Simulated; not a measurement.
**Question.** Ta (bcc (W type), space group No. 229) is relaxed with r²SCAN+D4 in a plane-wave PAW code. What lattice parameters of the conventional cell result?

**Answer.** a = 3.301 Å.

Measured, for comparison: a (Å) 3.299 [static lattice; 0 K; as given in Daniel Mejia-Rodriguez, S. B. Trickey, Physical review. B. (2018), arXiv:1807.09216] against 3.301. The calculation is for a static lattice.

Space group Im-3m (bcc (W type)). Symmetry was held in the r²SCAN+D4 relaxation. The run is not spin-polarised. The pairwise dispersion correction was not fitted to metals. Spin–orbit coupling is left out wherever it is not named.

Potentials: the later of the program's two PAW sets.
